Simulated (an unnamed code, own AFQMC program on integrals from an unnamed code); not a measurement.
# C4H3S (doublet): AFQMC on the coupled-cluster ladder as a fragment species, def2-SVP

How near does AFQMC come to the top of the ladder for C4H3S (doublet)?


The runs, in order: PBE (unrestricted); r2SCAN (unrestricted); PBE0 (unrestricted); CCSD(T) on UHF; B3LYP (unrestricted); wB97M-V (unrestricted); B2PLYP (unrestricted); CCSD(T) on UHF; CCSD(T) on UHF; PBE (unrestricted); r2SCAN (unrestricted); PBE0 (unrestricted); B3LYP (unrestricted); wB97M-V (unrestricted); B2PLYP (unrestricted); Phaseless AFQMC, CISD trial on UHF; CCSD(T) on ROHF.

4 further runs of the same task are left out: 4 that didn't finish.

## (1) The system

The geometry is a PBE0/def2-SVP stationary point (not a proven minimum).

8 atoms, charge 0, spin multiplicity 2.

Atoms are counted from 1 here; the program's logs count them from 0.

Bond lengths: C1–C2 1.411 Å, C1–C5 1.353 Å, C2–C3 1.374 Å, C2–H6 1.090 Å, C3–S4 1.720 Å, C3–H7 1.090 Å, S4–C5 1.735 Å, C5–H8 1.089 Å. Angles: C2–C1–C5 117.4°, C1–C2–C3 109.5°, C1–C2–H6 126.0°, C3–C2–H6 124.5°, C2–C3–S4 112.4°, C2–C3–H7 127.9°, S4–C3–H7 119.7°, C3–S4–C5 92.5°, C1–C5–S4 108.3°, C1–C5–H8 130.9°, S4–C5–H8 120.9°.

## (2) PBE (unrestricted)

File in.yaml:

```yaml
crystal:
  periodic: [false, false, false]
  atoms:
    - {symbol: C, position_ang: [0.048098, 0.204483, 0.856656]}
    - {symbol: C, position_ang: [0.604934, -0.805092, 0.042580]}
    - {symbol: C, position_ang: [0.181517, -0.634755, -1.253282]}
    - {symbol: S, position_ang: [-0.859305, 0.722990, -1.428154]}
    - {symbol: C, position_ang: [-0.757948, 1.112039, 0.259772]}
    - {symbol: H, position_ang: [1.269403, -1.603099, 0.374667]}
    - {symbol: H, position_ang: [0.429015, -1.242178, -2.124162]}
    - {symbol: H, position_ang: [-1.293915, 1.967012, 0.669023]}
basis:
  gaussian: {orbitals: def2-SVP}
magnetization: {spin_polarized: true, initial_magnetization: 1}
hamiltonian: {xc: {name: PBE}}
output: {orbitals: {seedname: orbitals}}
```

The run is started by

```bash
dft run in.yaml --threads 1 --pin off --events-out ev --progress --plain --max-ram 5632MiB --backend cpu
```

The program printed:

```text
Functional definition: PBE
  name "PBE"
  cite "Perdew, Burke & Ernzerhof, Phys. Rev. Lett. 77, 3865 (1996) doi:10.1103/PhysRevLett.77.3865"
  parent pbe
  parameter kappa = 0.804
  parameter beta = 0.06672455060314922
  exchange = pbe_x(kappa = kappa, mu = beta*pi^2/3)
  correlation = pbe_c(beta = beta)
1011 factors; their error is unknown
mean field evaluation 1: about -14997.6959 eV, gradient 5.2e1 eV
mean field evaluation 2: about -14939.7057 eV, gradient 1.1e2 eV
mean field evaluation 4: about -15010.3345 eV, gradient 2.2e1 eV
mean field evaluation 8: about -15012.9463 eV, gradient 2.1e-1 eV
mean field evaluation 16: about -15012.8837 eV, gradient 1.9e-3 eV
mean field -15012.88372724 eV, -551.7133008781 hartree, gradient 6.1e-5 eV, S^2 0.756328; 0 other end points of the search recorded, 0 dependent functions left out
reference -15012.88375350 eV, -551.7133018431 hartree; 22, 21 occupied and 67, 68 virtual orbitals, 1011 factors
Total energy: -15012.88375350 eV, -551.7133018431 hartree
```

Wall time 2.5 s (1 thread of AMD EPYC 7R13 (Zen 3), shared host); peak memory 2.4 GiB.

From the report: ⟨S²⟩ of the determinant 0.756 (pure doublet: 0.75).

## (3) r2SCAN (unrestricted)

in.yaml, as its differences from that of step 2:

```diff
@@ -14,3 +14,2 @@
 magnetization: {spin_polarized: true, initial_magnetization: 1}
-hamiltonian: {xc: {name: PBE}}
-output: {orbitals: {seedname: orbitals}}
+hamiltonian: {xc: {name: r2SCAN}}
```

Same command.

The program printed:

```text
Functional definition: r2SCAN
  name "r2SCAN"
  cite "Furness, Kaplan, Ning, Perdew & Sun, J. Phys. Chem. Lett. 11, 8208 (2020) doi:10.1021/acs.jpclett.0c02405"
  cite "Furness, Kaplan, Ning, Perdew & Sun, J. Phys. Chem. Lett. 11, 9248 (2020) doi:10.1021/acs.jpclett.0c03077"
  parent r2scan
  parameter k0 = 0.174
  parameter k1 = 0.065
  parameter a1 = 4.9479
  exchange = r2scan_x(k0 = k0, k1 = k1, a1 = a1)
  correlation = r2scan_c
1011 factors; their error is unknown
mean field evaluation 1: about -15007.8882 eV, gradient 4.6e1 eV
mean field evaluation 2: about -14973.9670 eV, gradient 8.9e1 eV
mean field evaluation 4: about -15018.7375 eV, gradient 1.4e1 eV
mean field evaluation 8: about -15019.8183 eV, gradient 2.0e-1 eV
mean field evaluation 16: about -15019.7595 eV, gradient 3.6e-3 eV
mean field -15019.75946687 eV, -551.9659796488 hartree, gradient 4.4e-5 eV, S^2 0.762085; 0 other end points of the search recorded, 0 dependent functions left out
reference -15019.75947513 eV, -551.9659799526 hartree; 22, 21 occupied and 67, 68 virtual orbitals, 1011 factors
Total energy: -15019.75947513 eV, -551.9659799526 hartree
```

It took 6 s on 1 thread of AMD EPYC 7R13 (Zen 3), shared host; peak memory 2.4 GiB.

From the report: ⟨S²⟩ of the determinant 0.762 (pure doublet: 0.75).

## (4) PBE0 (unrestricted)

in.yaml, as its differences from that of step 3:

```diff
@@ -14,2 +14,3 @@
 magnetization: {spin_polarized: true, initial_magnetization: 1}
-hamiltonian: {xc: {name: r2SCAN}}
+hamiltonian: {xc: {name: PBE0}}
+output: {orbitals: {seedname: orbitals}}
```

The command is unchanged.

The program printed:

```text
Functional definition: PBE0
  name "PBE0"
  cite "Adamo & Barone, J. Chem. Phys. 110, 6158 (1999) doi:10.1063/1.478522"
  cite "Perdew, Burke & Ernzerhof, Phys. Rev. Lett. 77, 3865 (1996) doi:10.1103/PhysRevLett.77.3865"
  parent pbe
  parameter a = 0.25
  parameter kappa = 0.804
  parameter beta = 0.06672455060314922
  exchange = (1 - a)*pbe_x(kappa = kappa, mu = beta*pi^2/3) + a*exact_x
  correlation = pbe_c(beta = beta)
902 factors; integrals over basis functions are off by at most 1.3e-3 eV
mean field evaluation 1: about -15006.0079 eV, gradient 3.8e1 eV
mean field evaluation 2: about -14995.2413 eV, gradient 5.8e1 eV
mean field evaluation 4: about -15013.7081 eV, gradient 6.1e0 eV
mean field evaluation 8: about -15014.0958 eV, gradient 2.5e-1 eV
mean field evaluation 16: about -15014.0973 eV, gradient 5.3e-3 eV
mean field -15014.09727322 eV, -551.7578978700 hartree, gradient 7.9e-5 eV, S^2 0.761180; 0 other end points of the search recorded, 0 dependent functions left out
reference -15014.09729347 eV, -551.7578986143 hartree; 22, 21 occupied and 67, 68 virtual orbitals, 902 factors
Total energy: -15014.09729347 eV, -551.7578986143 hartree
```

Run time: 3.6 s. Hardware: 1 thread of AMD EPYC 7R13 (Zen 3), shared host; peak memory 2.4 GiB.

From the report: ⟨S²⟩ of the determinant 0.761 (pure doublet: 0.75).

## (5) CCSD(T) on UHF

in.yaml, as its differences from that of step 4:

```diff
@@ -14,3 +14,2 @@
 magnetization: {spin_polarized: true, initial_magnetization: 1}
-hamiltonian: {xc: {name: PBE0}}
-output: {orbitals: {seedname: orbitals}}
+correlation: {method: ccsd_t, electrons: outside_noble_gas, hamiltonian_folder: ham}
```

The run is started by

```bash
dft run in.yaml --threads 1 --pin off --events-out ev --progress --plain --max-ram 16896MiB --backend cuda --devices 0, --max-vram 18GiB
```

The program printed, cut to the lines that bear on the results:

```text
Functional definition: HF
  name "HF"
  cite "Fock, Z. Phys. 61, 126 (1930) doi:10.1007/BF01340294"
  parent pbe
[...]
902 factors; integrals over basis functions are off by at most 1.3e-3 eV
[...]
mean field -14977.61987414 eV, -550.4173781791 hartree, gradient 9.0e-6 eV, S^2 1.137882; 4 other end points of the search recorded, 0 dependent functions left out
determinant -14977.61987414 eV, -550.4173781791 hartree, with singles and doubles -14995.37666483 eV, -551.0699282012 hartree
determinant -14975.39006197 eV, -550.3354340934 hartree, with singles and doubles -14993.06513711 eV, -550.9849811244 hartree
9 core orbitals not correlated: weight in the atoms' cores, before any rotation towards them, 1.000 or more for the frozen orbitals, at most 0.000 for the correlated occupied ones
reference -14977.61987414 eV, -550.4173781791 hartree; 13, 12 occupied and 67, 68 virtual orbitals, 902 factors
second order -16.25246630 eV of doubles, -0.00000000 eV of singles
cycle   1  -17.75770092 eV  change   -9.1e-4 eV  update   3.9e-3
[...]
cycle   8  -17.76304247 eV  change    7.7e-6 eV  update   1.4e-5
perturbative correction -0.81538231 eV, -0.0299647472 hartree
Total energy: -14996.19829892 eV, -551.1001226970 hartree
```

Wall time 15 s (1 × NVIDIA H100 80GB HBM3 with 1 thread of AMD EPYC 7R13 (Zen 3), shared host); peak host memory 2.4 GiB.

From the report: ⟨S²⟩ of the determinant 1.138 (pure doublet: 0.75); correlation -18.5784 eV; T1 0.043; largest double amplitude 0.08.

This run also writes the integrals to the folder ham.

## (6) B3LYP (unrestricted)

in.yaml, as its differences from that of step 5:

```diff
@@ -14,2 +14,2 @@
 magnetization: {spin_polarized: true, initial_magnetization: 1}
-correlation: {method: ccsd_t, electrons: outside_noble_gas, hamiltonian_folder: ham}
+hamiltonian: {xc: {name: B3LYP}}
```

The run is started by

```bash
dft run in.yaml --threads 1 --pin off --events-out ev --progress --plain --max-ram 5632MiB --backend cpu
```

The program printed, cut to the lines that bear on the results:

```text
Functional definition: B3LYP
  name "B3LYP"
  cite "Stephens, Devlin, Chabalowski & Frisch, J. Phys. Chem. 98, 11623 (1994) doi:10.1021/j100096a001"
  cite "Becke, Phys. Rev. A 38, 3098 (1988) doi:10.1103/PhysRevA.38.3098"
  cite "Lee, Yang & Parr, Phys. Rev. B 37, 785 (1988) doi:10.1103/PhysRevB.37.785"
  cite "Vosko, Wilk & Nusair, Can. J. Phys. 58, 1200 (1980) doi:10.1139/p80-159"
[...]
902 factors; integrals over basis functions are off by at most 1.3e-3 eV
[...]
mean field -15023.21732168 eV, -552.0930534692 hartree, gradient 3.1e-5 eV, S^2 0.757674; 0 other end points of the search recorded, 0 dependent functions left out
reference -15023.21752013 eV, -552.0930607622 hartree; 22, 21 occupied and 67, 68 virtual orbitals, 902 factors
Total energy: -15023.21752013 eV, -552.0930607622 hartree
```

Wall time 3.5 s (1 thread of AMD EPYC 7R13 (Zen 3), shared host); peak memory 2.4 GiB.

From the report: ⟨S²⟩ of the determinant 0.758 (pure doublet: 0.75).

## (7) wB97M-V (unrestricted)

in.yaml, as its differences from that of step 6:

```diff
@@ -14,2 +14,3 @@
 magnetization: {spin_polarized: true, initial_magnetization: 1}
-hamiltonian: {xc: {name: B3LYP}}
+hamiltonian: {xc: {name: wB97M-V}}
+output: {orbitals: {seedname: orbitals}}
```

Same command.

The program printed, cut to the lines that bear on the results:

```text
Functional definition: wB97M-V
  name "wB97M-V"
  cite "Mardirossian & Head-Gordon, J. Chem. Phys. 144, 214110 (2016) doi:10.1063/1.4952647"
  cite "Becke, J. Chem. Phys. 107, 8554 (1997) doi:10.1063/1.475007"
  cite "Vydrov & Van Voorhis, J. Chem. Phys. 133, 244103 (2010) doi:10.1063/1.3521275"
  # Of w^i u^j: cxij and so on, Table III.
[...]
  gx(w, u) = 1 - cx + cx01*u + cx10*w
  gss(w, u) = css00 + css04*u^4 + css10*w + css20*w^2 + css43*w^4*u^3
  gos(w, u) = cos00 + cos10*w + (cos20 + cos21*u)*w^2 + (cos60 + cos61*u)*w^6
[...]
      + integral(e_c_pw_mod_opposite_spin*gos(b97_w_opposite, b97_u_opposite)) + vv10(b, c)
902 factors; integrals over basis functions are off by at most 1.3e-3 eV
232 factors; integrals over basis functions are off by at most 7.1e-6 eV
[...]
mean field -15020.43958024 eV, -551.9909733541 hartree, gradient 2.4e-5 eV, S^2 0.759844; 0 other end points of the search recorded, 0 dependent functions left out
reference -15020.43961325 eV, -551.9909745674 hartree; 22, 21 occupied and 67, 68 virtual orbitals, 902 factors
Total energy: -15020.43961325 eV, -551.9909745674 hartree
```

It took 14 s on 1 thread of AMD EPYC 7R13 (Zen 3), shared host; peak memory 2.4 GiB.

From the report: ⟨S²⟩ of the determinant 0.760 (pure doublet: 0.75).

## (8) B2PLYP (unrestricted)

in.yaml, as its differences from that of step 7:

```diff
@@ -14,3 +14,3 @@
 magnetization: {spin_polarized: true, initial_magnetization: 1}
-hamiltonian: {xc: {name: wB97M-V}}
-output: {orbitals: {seedname: orbitals}}
+hamiltonian: {xc: {name: B2PLYP}}
+correlation: {electrons: outside_noble_gas}
```

The command is unchanged.

The program printed, cut to the lines that bear on the results:

```text
Functional definition: B2PLYP
  name "B2PLYP"
  cite "Grimme, J. Chem. Phys. 124, 034108 (2006) doi:10.1063/1.2148954"
  cite "Becke, Phys. Rev. A 38, 3098 (1988) doi:10.1103/PhysRevA.38.3098"
  cite "Lee, Yang & Parr, Phys. Rev. B 37, 785 (1988) doi:10.1103/PhysRevB.37.785"
[...]
902 factors; integrals over basis functions are off by at most 1.3e-3 eV
[...]
mean field -15008.59454547 eV, -551.5556763553 hartree, gradient 3.8e-6 eV, S^2 0.775738; 2 other end points of the search recorded, 0 dependent functions left out
9 core orbitals not correlated: weight in the atoms' cores, before any rotation towards them, 1.000 or more for the frozen orbitals, at most 0.000 for the correlated occupied ones
reference -15008.59467613 eV, -551.5556811567 hartree; 13, 12 occupied and 67, 68 virtual orbitals, 902 factors
second order -21.21120448 eV of doubles, -0.00000000 eV of singles
Total energy: -15014.32170133 eV, -551.7661454513 hartree
```

Run time: 5.5 s. Hardware: 1 thread of AMD EPYC 7R13 (Zen 3), shared host; peak memory 2.4 GiB.

From the report: ⟨S²⟩ of the determinant 0.776 (pure doublet: 0.75).

## (9) CCSD(T) on UHF

in.yaml, as its differences from that of step 8:

```diff
@@ -12,5 +12,4 @@
 basis:
-  gaussian: {orbitals: def2-SVP}
+  gaussian: {orbitals: def2-TZVPP}
 magnetization: {spin_polarized: true, initial_magnetization: 1}
-hamiltonian: {xc: {name: B2PLYP}}
-correlation: {electrons: outside_noble_gas}
+correlation: {method: ccsd_t, electrons: outside_noble_gas}
```

The run is started by

```bash
dft run in.yaml --threads 1 --pin off --events-out ev --progress --plain --max-ram 16896MiB --backend cuda --devices 0, --max-vram 18GiB
```

The program printed, cut to the lines that bear on the results:

```text
Functional definition: HF
  name "HF"
  cite "Fock, Z. Phys. 61, 126 (1930) doi:10.1007/BF01340294"
  parent pbe
[...]
1256 factors; integrals over basis functions are off by at most 8.8e-4 eV
[...]
mean field -14986.10811532 eV, -550.7293152891 hartree, gradient 1.5e-6 eV, S^2 1.134049; 7 other end points of the search recorded, 0 dependent functions left out
determinant -14986.10811532 eV, -550.7293152891 hartree, with singles and doubles -15007.83195286 eV, -551.5276515936 hartree
determinant -14984.05468935 eV, -550.6538532765 hartree, with singles and doubles -15005.78950493 eV, -551.4525930169 hartree
determinant -14982.92110639 eV, -550.6121948711 hartree, with singles and doubles -15005.04832065 eV, -551.4253549968 hartree
9 core orbitals not correlated: weight in the atoms' cores, before any rotation towards them, 1.000 or more for the frozen orbitals, at most 0.000 for the correlated occupied ones
reference -14986.10811532 eV, -550.7293152891 hartree; 13, 12 occupied and 186, 187 virtual orbitals, 1256 factors
second order -20.26691158 eV of doubles, -0.00000000 eV of singles
cycle   1  -21.49299342 eV  change    -1.4e0 eV  update   3.0e-2
[...]
cycle  10  -21.56825997 eV  change    1.8e-5 eV  update   1.6e-5
perturbative correction -1.24128400 eV, -0.0456163458 hartree
Total energy: -15008.91765929 eV, -551.5675505693 hartree
```

It took 31 s on 1 × NVIDIA H100 80GB HBM3 with 1 thread of AMD EPYC 7R13 (Zen 3), shared host; peak host memory 2.4 GiB.

From the report: ⟨S²⟩ of the determinant 1.134 (pure doublet: 0.75); correlation -22.8095 eV; T1 0.044; largest double amplitude 0.07.

## (10) CCSD(T) on UHF

in.yaml, as its differences from that of step 9:

```diff
@@ -12,3 +12,3 @@
 basis:
-  gaussian: {orbitals: def2-TZVPP}
+  gaussian: {orbitals: "def2-QZVPP.json"}
 magnetization: {spin_polarized: true, initial_magnetization: 1}
```

The command is unchanged.

The program printed, cut to the lines that bear on the results:

```text
Functional definition: HF
  name "HF"
  cite "Fock, Z. Phys. 61, 126 (1930) doi:10.1007/BF01340294"
  parent pbe
[...]
2349 factors; integrals over basis functions are off by at most 7.5e-4 eV
[...]
mean field -14986.58613988 eV, -550.7468823677 hartree, gradient 2.0e-6 eV, S^2 1.136257; 6 other end points of the search recorded, 0 dependent functions left out
determinant -14986.58613988 eV, -550.7468823677 hartree, with singles and doubles -15009.77305107 eV, -551.5989856372 hartree
determinant -14984.54310778 eV, -550.6718023228 hartree, with singles and doubles -15007.76496713 eV, -551.5251899134 hartree
9 core orbitals not correlated: weight in the atoms' cores, before any rotation towards them, 1.000 or more for the frozen orbitals, at most 0.000 for the correlated occupied ones
reference -14986.58613988 eV, -550.7468823677 hartree; 13, 12 occupied and 366, 367 virtual orbitals, 2349 factors
second order -21.72200833 eV of doubles, -0.00000000 eV of singles
cycle   1  -22.67032264 eV  change    -2.2e0 eV  update   3.4e-2
[...]
cycle  11  -22.78002758 eV  change   -1.2e-5 eV  update   9.2e-6
perturbative correction -1.36174967 eV, -0.0500433773 hartree
Total energy: -15010.72791713 eV, -551.6340763176 hartree
```

Run time: 3.1 min. Hardware: 1 × NVIDIA H100 80GB HBM3 with 1 thread of AMD EPYC 7R13 (Zen 3), shared host; peak host memory 2.6 GiB.

From the report: ⟨S²⟩ of the determinant 1.136 (pure doublet: 0.75); correlation -24.1418 eV; T1 0.044; largest double amplitude 0.06.

## (11) PBE (unrestricted)

in.yaml, as its differences from that of step 10:

```diff
@@ -12,4 +12,5 @@
 basis:
-  gaussian: {orbitals: "def2-QZVPP.json"}
+  gaussian: {orbitals: def2-TZVP}
 magnetization: {spin_polarized: true, initial_magnetization: 1}
-correlation: {method: ccsd_t, electrons: outside_noble_gas}
+hamiltonian: {xc: {name: PBE}}
+output: {orbitals: {seedname: orbitals}}
```

The command is unchanged.

The program printed:

```text
Functional definition: PBE
  name "PBE"
  cite "Perdew, Burke & Ernzerhof, Phys. Rev. Lett. 77, 3865 (1996) doi:10.1103/PhysRevLett.77.3865"
  parent pbe
  parameter kappa = 0.804
  parameter beta = 0.06672455060314922
  exchange = pbe_x(kappa = kappa, mu = beta*pi^2/3)
  correlation = pbe_c(beta = beta)
1113 factors; their error is unknown
mean field evaluation 1: about -15000.5737 eV, gradient 6.4e1 eV
mean field evaluation 2: about -14858.2111 eV, gradient 1.7e2 eV
mean field evaluation 4: about -15014.1954 eV, gradient 3.6e1 eV
mean field evaluation 8: about -15021.3172 eV, gradient 4.9e-1 eV
mean field evaluation 16: about -15021.2859 eV, gradient 5.5e-3 eV
mean field -15021.28592299 eV, -552.0220758766 hartree, gradient 4.1e-5 eV, S^2 0.756344; 0 other end points of the search recorded, 0 dependent functions left out
reference -15021.28595835 eV, -552.0220771759 hartree; 22, 21 occupied and 157, 158 virtual orbitals, 1113 factors
Total energy: -15021.28595835 eV, -552.0220771759 hartree
```

Wall time 5.5 s (1 × NVIDIA H100 80GB HBM3 with 1 thread of AMD EPYC 7R13 (Zen 3), shared host); peak host memory 2.4 GiB.

From the report: ⟨S²⟩ of the determinant 0.756 (pure doublet: 0.75).

## (12) r2SCAN (unrestricted)

in.yaml, as its differences from that of step 11:

```diff
@@ -14,3 +14,2 @@
 magnetization: {spin_polarized: true, initial_magnetization: 1}
-hamiltonian: {xc: {name: PBE}}
-output: {orbitals: {seedname: orbitals}}
+hamiltonian: {xc: {name: r2SCAN}}
```

Same command.

The program printed:

```text
Functional definition: r2SCAN
  name "r2SCAN"
  cite "Furness, Kaplan, Ning, Perdew & Sun, J. Phys. Chem. Lett. 11, 8208 (2020) doi:10.1021/acs.jpclett.0c02405"
  cite "Furness, Kaplan, Ning, Perdew & Sun, J. Phys. Chem. Lett. 11, 9248 (2020) doi:10.1021/acs.jpclett.0c03077"
  parent r2scan
  parameter k0 = 0.174
  parameter k1 = 0.065
  parameter a1 = 4.9479
  exchange = r2scan_x(k0 = k0, k1 = k1, a1 = a1)
  correlation = r2scan_c
1113 factors; their error is unknown
mean field evaluation 1: about -15011.6560 eV, gradient 5.7e1 eV
mean field evaluation 2: about -14938.6752 eV, gradient 1.3e2 eV
mean field evaluation 4: about -15025.3232 eV, gradient 2.3e1 eV
mean field evaluation 8: about -15028.2238 eV, gradient 3.5e-1 eV
mean field evaluation 16: about -15028.1973 eV, gradient 7.3e-3 eV
mean field -15028.19731077 eV, -552.2760646929 hartree, gradient 4.8e-5 eV, S^2 0.761909; 0 other end points of the search recorded, 0 dependent functions left out
reference -15028.19732254 eV, -552.2760651254 hartree; 22, 21 occupied and 157, 158 virtual orbitals, 1113 factors
Total energy: -15028.19732254 eV, -552.2760651254 hartree
```

It took 6.5 s on 1 × NVIDIA H100 80GB HBM3 with 1 thread of AMD EPYC 7R13 (Zen 3), shared host; peak host memory 2.4 GiB.

From the report: ⟨S²⟩ of the determinant 0.762 (pure doublet: 0.75).

## (13) PBE0 (unrestricted)

in.yaml, as its differences from that of step 12:

```diff
@@ -14,2 +14,3 @@
 magnetization: {spin_polarized: true, initial_magnetization: 1}
-hamiltonian: {xc: {name: r2SCAN}}
+hamiltonian: {xc: {name: PBE0}}
+output: {orbitals: {seedname: orbitals}}
```

Same command.

The program printed:

```text
Functional definition: PBE0
  name "PBE0"
  cite "Adamo & Barone, J. Chem. Phys. 110, 6158 (1999) doi:10.1063/1.478522"
  cite "Perdew, Burke & Ernzerhof, Phys. Rev. Lett. 77, 3865 (1996) doi:10.1103/PhysRevLett.77.3865"
  parent pbe
  parameter a = 0.25
  parameter kappa = 0.804
  parameter beta = 0.06672455060314922
  exchange = (1 - a)*pbe_x(kappa = kappa, mu = beta*pi^2/3) + a*exact_x
  correlation = pbe_c(beta = beta)
1123 factors; their error is unknown
mean field evaluation 1: about -15011.1260 eV, gradient 4.7e1 eV
mean field evaluation 2: about -14986.9474 eV, gradient 8.1e1 eV
mean field evaluation 4: about -15021.9157 eV, gradient 9.8e0 eV
mean field evaluation 8: about -15022.4043 eV, gradient 2.5e-1 eV
mean field evaluation 16: about -15022.4292 eV, gradient 5.3e-3 eV
mean field -15022.42914769 eV, -552.0640886094 hartree, gradient 2.0e-5 eV, S^2 0.761025; 0 other end points of the search recorded, 0 dependent functions left out
reference -15022.42917395 eV, -552.0640895746 hartree; 22, 21 occupied and 157, 158 virtual orbitals, 1123 factors
Total energy: -15022.42917395 eV, -552.0640895746 hartree
```

Wall time 9.5 s (1 × NVIDIA H100 80GB HBM3 with 1 thread of AMD EPYC 7R13 (Zen 3), shared host); peak host memory 2.4 GiB.

From the report: ⟨S²⟩ of the determinant 0.761 (pure doublet: 0.75).

[end of part 1 of 2]
